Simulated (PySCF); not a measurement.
**C3H6O (propylene oxide) at 5 levels**

Aim: a comparison of 5 runs (HF/3-21G, HF/def2-SVP, B2PLYP/3-21G, MP2/3-21G, CCSD/def2-SVPD) of C3H6O (propylene oxide). 

The calculation is run with PySCF 2.14.0.

**Experimental background.**

Propylene oxide is a strained C–C–O ring with a methyl group on one carbon, which makes the molecule a chiral asymmetric top with a hindered threefold rotor.

The overall shape is fixed by the rotational constants, given here in Watson's A-reduction. For the main isotopologue in its first excited torsional state, v₂₄ = 1, millimetre and submillimetre spectra of the vapour at room temperature give A = 18014.52121 ± 0.00033, B = 6670.114709 ± 0.000091 and C = 5944.996211 ± 0.000098 MHz with the ERHAM program [2]. An XIAM fit shifts B up and C down by about 0.7 MHz each [2], far more than the fit errors.

With the ring CH₂ group deuterated (CH₃CHCD₂O), millimetre-wave spectra of the racemic gas give ground-state values of A = 15916.94408 ± 0.00033, B = 6246.89029 ± 0.00057 and C = 5545.60017 ± 0.00058 MHz from an XIAM fit [1]. Both sets include vibrational averaging, which typically lowers such constants by up to about 1 % from those of the equilibrium structure.

The methyl group turns against a barrier V₃ derived from torsional splittings. For the main isotopologue, earlier work quoted in the papers gives 895 ± 5 cm⁻¹ [1] and, for the ground state, 892.71 ± 0.58 cm⁻¹ [1, 2]. The first excited torsional state gives 894.508 ± 0.026 cm⁻¹ in an XIAM fit with the reduced rotational constant F₀ fixed [2], and 898.661 ± 0.089 cm⁻¹ in a quoted analysis [1]. The deuterated species gives 882.8 ± 1.7 cm⁻¹ with that constant fitted, which directly affects V₃ [1]. Since the Born–Oppenheimer potential is the same for both isotopologues, the lower value must reflect the effective model or vibrational averaging, not a different electronic barrier.

The polar ring gives dipole components of 0.95, 1.67 and 0.56 D along the principal axes a, b and c, quoted from earlier work [2].

Sources

[1] "The Millimeter-Wave Spectrum of Doubly Deuterated Propylene Oxide CH$_3$CHCD$_2$O" (2021, arXiv:2104.08151)
[2] "Deciphering the Rotational Spectrum of the First Excited Torsional State of Propylene Oxide" (2021, arXiv:2105.10248)

This is context; the session makes no direct comparison.

## 1. The system as given

C3H6O has 10 atoms, charge 0, and is taken as a singlet. As SMILES, `CC1CO1`. Geometry: relaxed at PBE0-D4/def2-TZVP.

Bond lengths: C1–C2 1.495 Å, C2–C3 1.459 Å, C2–O4 1.420 Å, C3–O4 1.418 Å, C1–H5 1.091 Å, C1–H6 1.093 Å, C1–H7 1.093 Å, C2–H8 1.090 Å, C3–H9 1.088 Å, C3–H10 1.087 Å. Some angles: C1–C2–C3 122.2°, C1–C2–O4 116.7°, C3–C2–O4 59.0°, C2–C3–O4 59.1°, C2–O4–C3 61.9°, C1–C2–H8 115.7°, C3–C2–H8 117.1°, O4–C2–H8 113.3°, C2–C1–H5 110.5°, C2–C1–H6 110.6°.

## 2. Energy and forces at HF/3-21G (run 1)

calc.py reads:

```python
import pyscf.grad
from pyscf import gto

system = gto.M(
    atom='''
C      0.210800     0.403200    -1.162600
C      0.448800    -0.233800     0.169000
C     -0.546800    -0.202400     1.234900
O     -0.330600    -1.380700     0.475800
H     -0.858600     0.462700    -1.372600
H      0.629100     1.412900    -1.185300
H      0.685000    -0.176600    -1.958300
H      1.492600    -0.328400     0.468200
H     -1.496300     0.297800     1.056000
H     -0.234000    -0.254600     2.274900
''',
    basis='3-21g',
    max_memory=1860,
    verbose=3,
    spin=0,
)

hf = system.RHF()
hf.conv_tol = 1e-10
hf.kernel()
if not hf.converged:
    hf = hf.newton().run(hf.mo_coeff, hf.mo_occ)

energy = hf.e_tot
print(f'total energy: {energy:.8f} hartree')
grad = hf.Gradients().kernel()
hf.analyze()
```

Started as:

```
$ OMP_NUM_THREADS=1 python calc.py
```

What it wrote:

```text
converged SCF energy = -190.823852137282
[... 12 lines left out ...]
MO #3   energy= -11.2266705837638  occ= 2
[... 8 lines left out ...]
MO #12  energy= -0.56166380037317  occ= 2
[... 8 lines left out ...]
MO #21  energy= 0.330298548010059  occ= 0
[... 8 lines left out ...]
MO #30  energy= 0.974936416312151  occ= 0
[... 8 lines left out ...]
MO #39  energy= 1.3597269047196    occ= 0
[... 8 lines left out ...]
MO #48  energy= 3.39870809291192   occ= 0
[... 11 lines left out ...]
Dipole moment(X, Y, Z, Debye):  0.61813,  2.49231,  0.24188
```

Run time: 3.9 s. Hardware: 1 thread of Intel Xeon at 2.50GHz (Skylake/Cascade Lake), shared host; peak memory 0.12 GiB.

## 3. Energy and forces at HF/def2-SVP (run 2)

input.py reads:

```python
# CC1CO1
from pyscf import gto, scf

molecule = gto.M(
    atom='''
C        0.210800       0.403200      -1.162600
C        0.448800      -0.233800       0.169000
C       -0.546800      -0.202400       1.234900
O       -0.330600      -1.380700       0.475800
H       -0.858600       0.462700      -1.372600
H        0.629100       1.412900      -1.185300
H        0.685000      -0.176600      -1.958300
H        1.492600      -0.328400       0.468200
H       -1.496300       0.297800       1.056000
H       -0.234000      -0.254600       2.274900
''',
    verbose=4,
    max_memory=1860,
    spin=0,
    basis='def2-svp',
)

mf = scf.RHF(molecule)
mf.conv_tol = 1e-10
mf.kernel()
if not mf.converged:
    mf = mf.newton().run(mf.mo_coeff, mf.mo_occ)

etot = mf.e_tot
print('E(%s) = %.9f' % ('HF', etot))
grad = mf.nuc_grad_method().kernel()
mf.analyze()
```

Started as:

```
$ OMP_NUM_THREADS=1 python input.py
```

What it wrote:

```text
PySCF version 2.14.0

[... 93 lines left out ...]
MO #6   energy= -1.004631841499    occ= 2
[... 15 lines left out ...]
MO #22  energy= 0.282548113740839  occ= 0
[... 15 lines left out ...]
MO #38  energy= 0.899296420680309  occ= 0
[... 15 lines left out ...]
MO #54  energy= 1.83567487020429   occ= 0
[... 15 lines left out ...]
MO #70  energy= 2.61082046317881   occ= 0
[... 15 lines left out ...]
MO #86  energy= 3.85546028067987   occ= 0
[... 99 lines left out ...]
Dipole moment(X, Y, Z, Debye):  0.58021,  2.29754,  0.19947
```

Run time: 15 s. Hardware: 1 thread of Intel Xeon at 2.50GHz (Skylake/Cascade Lake), shared host; peak memory 0.17 GiB.

Run 3 isn't shown in full; the table further down has it.

## 4. Energy and gradient at MP2/3-21G (run 4)

job.py reads:

```python
from pyscf import gto, mp

system = gto.Mole()
system.atom = '''
C      0.398354     0.761938    -2.196996
C      0.848109    -0.441818     0.319364
C     -1.033302    -0.382481     2.333623
O     -0.624743    -2.609145     0.899132
H     -1.622519     0.874376    -2.593838
H      1.188827     2.669994    -2.239892
H      1.294462    -0.333726    -3.700651
H      2.820605    -0.620586     0.884770
H     -2.827597     0.562760     1.995551
H     -0.442196    -0.481124     4.298938
'''
system.basis = '3-21g'
system.max_memory = 1860
system.verbose = 4
system.spin = 0
system.charge = 0
system.unit = 'bohr'
system.build()

myscf = system.RHF()
myscf.conv_tol = 1e-10
myscf.kernel()
if not myscf.converged:
    myscf = myscf.newton().run(myscf.mo_coeff, myscf.mo_occ)

pt = mp.MP2(myscf, frozen=4).run()
e_final = pt.e_tot
print('E(%s) = %.9f' % ('MP2', e_final))
grad = pt.nuc_grad_method().kernel()
myscf.analyze()
```

Started as:

```
$ OMP_NUM_THREADS=1 python job.py
```

What it wrote:

```text
PySCF version 2.14.0

[... 86 lines left out ...]
Two-electron Energy =                  190.876652428351832
[... 11 lines left out ...]
MO #8   energy= -0.817745003161789 occ= 2
[... 9 lines left out ...]
MO #18  energy= 0.292065234531513  occ= 0
[... 9 lines left out ...]
MO #28  energy= 0.924831905987345  occ= 0
[... 9 lines left out ...]
MO #38  energy= 1.35059064320422   occ= 0
[... 9 lines left out ...]
MO #48  energy= 3.39870823307824   occ= 0
[... 61 lines left out ...]
Dipole moment(X, Y, Z, Debye):  0.61813,  2.49231,  0.24188
```

Run time: 5.1 s. Hardware: 1 thread of Intel Xeon at 2.50GHz (Skylake/Cascade Lake), shared host; peak memory 0.16 GiB.

## 5. The energy at CCSD/def2-SVPD (run 5)

job.py reads:

```python
from pyscf import gto, scf, cc

mol = gto.Mole()
mol.atom = '''
C        0.210800       0.403200      -1.162600
C        0.448800      -0.233800       0.169000
C       -0.546800      -0.202400       1.234900
O       -0.330600      -1.380700       0.475800
H       -0.858600       0.462700      -1.372600
H        0.629100       1.412900      -1.185300
H        0.685000      -0.176600      -1.958300
H        1.492600      -0.328400       0.468200
H       -1.496300       0.297800       1.056000
H       -0.234000      -0.254600       2.274900
'''
mol.verbose = 3
mol.charge = 0
mol.basis = 'def2-svpd'
mol.max_memory = 1860
mol.build()

mf = scf.RHF(mol)
mf.conv_tol = 1e-10
mf.kernel()
if not mf.converged:
    mf = mf.newton().run(mf.mo_coeff, mf.mo_occ)

mycc = cc.CCSD(mf, frozen=4)
mycc.kernel()
energy = mycc.e_tot
print('Final energy', energy)
dip = mf.dip_moment()
pop, q = mf.mulliken_pop()
```

Started as:

```
$ OMP_NUM_THREADS=1 python job.py
```

What it wrote:

```text
converged SCF energy = -191.777082750614
[... 1 line left out ...]
Final energy -192.443873005483
Dipole moment(X, Y, Z, Debye):  0.56140,  2.22495,  0.18433
[... 142 lines left out ...]
charge of    9H =     -0.03024
```

It took 2.3 min on 1 thread of Intel Xeon at 2.50GHz (Skylake/Cascade Lake), shared host; peak memory 1.9 GiB.

## 6. Overview of the runs

```csv
run,level,task,frozen core orbitals,energy (Eh),dipole moment (D) of the reference,HOMO energy (eV),LUMO energy (eV),wall time
1,HF/3-21G,gradient,–,-190.823852,2.58,-11.63,7.48,3.9 s
2,HF/def2-SVP,gradient,–,-191.765643,2.38,-11.83,5.04,15 s
3,B2PLYP/3-21G,energy,4,-191.750188,2.29,-8.92,5.11,21 s
4,MP2/3-21G,gradient,4,-191.212853,2.58,-11.63,7.48,5.1 s
5,CCSD/def2-SVPD,energy,4,-192.443873,2.30,-11.90,2.74,2.3 min
```

## 7. Summary of results

```
                                          quantity          value
                               run 5: total energy  -192.44387 Eh
       run 5: dipole moment (Hartree–Fock density)         2.30 D
        run 5: HOMO energy (Hartree–Fock orbitals)      -11.90 eV
        run 5: LUMO energy (Hartree–Fock orbitals)        2.74 eV
      run 5: HOMO–LUMO gap (Hartree–Fock orbitals)       14.64 eV
run 5: correlation energy (4 core orbitals frozen)     -666.8 mEh
                              run 5: T1 diagnostic          0.011
```

What this shows: Over runs 1, 2, 3 the dipole moment (its size) runs from 2.29 D (B2PLYP/3-21G) to 2.58 D (HF/3-21G). A double hybrid's value is that of its SCF part. Over runs 1, 2, 3 the HOMO–LUMO gap runs from 14.02 eV (B2PLYP/3-21G) to 19.11 eV (HF/3-21G). Exact exchange widens orbital gaps. All runs together took 3.1 min, the longest 2.3 min.
